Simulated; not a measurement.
**HO+ (singlet): inputs that go wrong at distance O1–H2 = 0.916 Å**

2 inputs are run for HO+ (singlet) as typed; the log has to tell whether the result can be used and what must change.

The runs use an electronic-structure code, Gaussian basis; the settings change from run to run.

14 further runs of the same task are left out: 1 for a mislabelled method, 3 for a known fault of the program, 8 that didn't finish, 2 set aside as unsound or not needed.

### Step 1. The geometry

The geometry derives from a PBE0/def2-TZVP stationary point (not a proven minimum). One bond is set to the value named and the two fragments are kept rigid.

2 atoms, charge 1, spin multiplicity 1.

Atoms are counted from 1 here; the program's logs count them from 0.

Bond lengths: O1–H2 0.916 Å.

### Step 2. Try 1

Input file in.yaml:

```yaml
crystal:
  periodic: [false, false, false]
  atoms:
    - {symbol: O, position_ang: [0.000000, 0.000000, 0.000000]}
    - {symbol: H, position_ang: [0.000000, 0.000000, 0.916000]}
basis:
  gaussian: {orbitals: cc-pVDZ}
total_charge: 1
magnetization: {spin_polarized: false}
correlation: {method: ccsd(t), electrons: outside_noble_gas}
scf: {lower_state_search: full}
```

Launch:

```
$ dft run in.yaml --threads 1 --pin off --events-out ev --progress --plain --max-ram 2393MiB
```

The program printed:

```text
Error: YAML parse error: error: line 10 column 23: unknown variant `ccsd(t)`, expected one of mp2, rpa, ccsd, ccsd_t, bccd, bccd_t, ccsdt, ccsdt_q, ccsdt_q_b, ccsdtq, fci, sc_nevpt2, fic_nevpt4_sd, fic_mrcisd_q, fic_mrcisd_q_relaxed
  --> <input>:10:23
   |
 8 | total_charge: 1
 9 | magnetization: {spin_polarized: false}
10 | correlation: {method: ccsd(t), electrons: outside_noble_gas}
   |                       ^ unknown variant `ccsd(t)`, expected one of mp2, rpa, ccsd, ccsd_t, bccd, bccd_t, ccsdt, ccsdt_q, ccsdt_q_b, ccsdtq, fci, sc_nevpt2, fic_nevpt4_sd, fic_mrcisd_q, fic_mrcisd_q_relaxed
11 | scf: {lower_state_search: full}
   |
```

It took 0.03 s on 1 thread of Intel Xeon at 2.50GHz, shared host.

What is wrong: The run was refused. The method's name isn't one that the program knows. Fix: name one from the list in the message.

### Step 3. Try 2

Input file in.yaml:

```yaml
crystal:
  periodic: [false, false, false]
  atoms:
    - {symbol: O, position_ang: [0.000000, 0.000000, 0.000000]}
    - {symbol: H, position_ang: [0.000000, 0.000000, 0.916000]}
basis:
  gaussian: {orbitals: aug-cc-pVDZ}
total_charge: 1
magnetization: {spin_polarized: true, initial_magnetization: 4}
hamiltonian: {xc: hf}
output: {orbitals: {seedname: orbitals}}
```

Same command.

The program printed:

```text
Functional definition: HF
  name "HF"
  cite "Fock, Z. Phys. 61, 126 (1930) doi:10.1007/BF01340294"
  parent pbe
  exchange = exact_x
  correlation = 0
268 factors; their error is unknown
mean field evaluation 1: about -2024.8662 eV, gradient 9.4e0 eV
mean field evaluation 2: about -2025.2344 eV, gradient 1.7e0 eV
mean field evaluation 4: about -2025.2579 eV, gradient 1.6e-1 eV
mean field evaluation 8: about -2025.2922 eV, gradient 3.0e-4 eV
mean field -2025.29220891 eV, -74.4281158850 hartree, gradient 1.1e-5 eV, S^2 6.003548; 0 other end points of the search recorded, 0 dependent functions left out
reference -2025.29220891 eV, -74.4281158850 hartree; 6, 2 occupied and 26, 30 virtual orbitals, 268 factors
Total energy: -2025.29220891 eV, -74.4281158850 hartree
```

Run time: 0.25 s. Hardware: 1 thread of Intel Xeon at 2.50GHz, shared host.

What is wrong: The run converged, which proves nothing about the input. Far too many unpaired electrons are asked for. Its energy belongs to the state of multiplicity 5, not to the singlet that was meant. Fix: set initial_magnetization to that of the wanted state.

### Step 4. How the runs ended

```csv
try,level,ended,cause,time
1,'ccsd(t)'/cc-pVDZ,refused,the method's name isn't one that the program knows,0.03 s
2,HF/aug-cc-pVDZ,converged,far too many unpaired electrons are asked for,0.25 s
```

1 refused, 1 converged. The input that converges on a wrong geometry or spin is the dangerous one: no error points at it, so geometry and ⟨S²⟩ have to be checked.
